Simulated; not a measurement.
# CH3S (doublet): inputs that go wrong

4 inputs are run for CH3S (doublet) as typed; the log has to tell whether the result can be used and what must change.

The runs use an electronic-structure code, Gaussian basis; the settings change from run to run.

19 further runs of the same task are left out: 10 that didn't finish, 9 set aside as unsound or not needed. Runs told in other sessions of the task aren't counted.

## 1. The system

The geometry is a PBE0/def2-TZVP stationary point (not a proven minimum).

5 atoms, charge 0, spin multiplicity 2.

Atoms are counted from 1 here; the program's logs count them from 0.

Bond lengths: C1–S2 1.707 Å, C1–H3 1.078 Å, C1–H4 1.079 Å, S2–H5 1.342 Å. Angles: S2–C1–H3 122.0°, S2–C1–H4 116.9°, H3–C1–H4 121.1°, C1–S2–H5 98.1°.

## 2. Input 1

in.yaml

```yaml
crystal:
  periodic: [false, false, false]
  atoms:
    - {symbol: C, position_ang: [0.000000, 0.049608, 1.179588]}
    - {symbol: S, position_ang: [0.000000, -0.061689, -0.524179]}
    - {symbol: H, position_ang: [0.000000, 0.998979, 1.690196]}
    - {symbol: H, position_ang: [0.000000, -0.879228, 1.728954]}
    - {symbol: H, position_ang: [0.000000, 1.251603, -0.799831]}
basis:
  gaussian: {orbitals: STO-3G, fitting: {mean_field: def2-universal-jkfit}}
magnetization: {spin_polarized: false, initial_magnetization: 1}
correlation: {method: sc_nevpt2, electrons: valence, active_space: {window: {electrons: 3, orbitals: 2}, states: [{multiplicity: 2, weights: [1, 1, 1]}]}}
```

Started as:

```
> dft run in.yaml --threads 1 --pin off --events-out ev --progress --plain --max-ram 2393MiB
```

The log of the run:

```text
Functional definition: HF
  name "HF"
  cite "Fock, Z. Phys. 61, 126 (1930) doi:10.1007/BF01340294"
  parent pbe
  exchange = exact_x
  correlation = 0
257 factors; integrals over basis functions are off by at most 8.7e-3 eV
mean field evaluation 1: about -11761.6395 eV, gradient 9.0e0 eV
mean field evaluation 2: about -11762.1411 eV, gradient 2.7e0 eV
mean field evaluation 4: about -11762.2071 eV, gradient 2.2e-1 eV
mean field -11762.20739388 eV, -432.2531490144 hartree, gradient 2.3e-6 eV, S^2 0.750000; 0 other end points of the search recorded, 0 dependent functions left out
reference -11762.20739388 eV, -432.2531490144 hartree; 13, 12 occupied and 4, 5 virtual orbitals, 257 factors
Error: 3 states are sought, and the space of determinants holds 2 states of this symmetry and spin
```

Run time: 0.09 s. Hardware: 1 thread of Intel Xeon at 2.60GHz, shared host.

Diagnosis: The run stopped with an error. It says: «3 states are sought, and the space of determinants holds 2 states of this symmetry and spin». Cure: ask for fewer states or enlarge the space.

## 3. Input 2

in.yaml

```yaml
crystal:
  periodic: [false, false, false]
  atoms:
    - {symbol: C, position_ang: [0.000000, 0.049608, 1.179588]}
    - {symbol: S, position_ang: [0.000000, -0.061689, -0.524179]}
    - {symbol: H, position_ang: [0.000000, 0.998979, 1.690196]}
    - {symbol: H, position_ang: [0.000000, -0.879228, 1.728954]}
    - {symbol: H, position_ang: [0.000000, 1.251603, -0.799831]}
basis:
  gaussian: {orbitals: cc-pVDZ}
magnetization: {spin_polarized: true, initial_magnetization: 2}
correlation: {method: ccsd, electrons: valence}
scf: {lower_state_search: full}
```

Same command.

The log of the run:

```text
Error: a molecule whose nuclei and cores have a total charge of 25 cannot have a net charge of 0 together with 2 unpaired electrons
```

Wall time 0.03 s (1 thread of Intel Xeon at 2.60GHz, shared host).

What is wrong: The run was refused. The number of unpaired electrons doesn't fit the electron count. Cure: make charge and initial_magnetization agree.

## 4. Input 3

in.yaml

```yaml
crystal:
  periodic: [false, false, false]
  atoms:
    - {symbol: C, position_ang: [0.000000, 0.049608, 1.179588]}
    - {symbol: S, position_ang: [0.000000, -0.061689, -0.524179]}
    - {symbol: H, position_ang: [0.000000, 0.998979, 1.690196]}
    - {symbol: H, position_ang: [0.000000, -0.879228, 1.728954]}
    - {symbol: H, position_ang: [0.000000, 1.251603, -0.799831]}
basis:
  gaussian: {orbitals: cc-pVDZ}
magnetization: {spin_polarized: false, initial_magnetization: 1}
correlation: {active_space: {window: {electrons: 3, orbitals: 3}, places: [1, 2]}}
```

Launched as before.

The log of the run:

```text
Error: invalid value for `correlation.active_space`: name one of window, places and ras
```

Run time: 0.03 s. Hardware: 1 thread of Intel Xeon at 2.60GHz, shared host.

**Diagnosis.** The run was refused. The active space is defined twice. Cure: keep one definition.

## 5. Input 4

in.yaml

```yaml
crystal:
  periodic: [false, false, false]
  atoms:
    - {symbol: C, position_ang: [0.000000, 0.049608, 1.179588]}
    - {symbol: S, position_ang: [0.000000, -0.061689, -0.524179]}
    - {symbol: H, position_ang: [0.000000, 0.998979, 1.690196]}
    - {symbol: H, position_ang: [0.000000, -0.879228, 1.728954]}
    - {symbol: H, position_ang: [0.000000, 1.251603, -0.799831]}
basis:
  gaussian: {orbitals: "6-31G*"}
magnetization: {spin_polarized: false, initial_magnetization: 1}
correlation: {method: fic_mrcisd_q, electrons: valence, active_space: {window: {electrons: 3, orbitals: 3}, places: [1, 2]}}
```

Same command.

The log of the run:

```text
Error: invalid value for `correlation.active_space`: name one of window, places and ras
```

Run time: 0.03 s. Hardware: 1 thread of Intel Xeon at 2.60GHz, shared host.

**Diagnosis.** The run was refused. The active space is defined twice. Fix: keep one definition.

## 6. How the runs ended

```
input                 level                ended                                                                                        cause    time
    1    NEVPT2(3,2)/STO-3G  stopped by an error  3 states are sought, and the space of determinants holds 2 states of this symmetry and spin  0.09 s
    2   CCSD on UHF/cc-pVDZ              refused                              the number of unpaired electrons doesn't fit the electron count  0.03 s
    3   CASSCF(3,3)/cc-pVDZ              refused                                                            the active space is defined twice  0.03 s
    4  MRCISD+Q(3,3)/6-31G*              refused                                                            the active space is defined twice  0.03 s
```

1 stopped by an error, 3 refused.
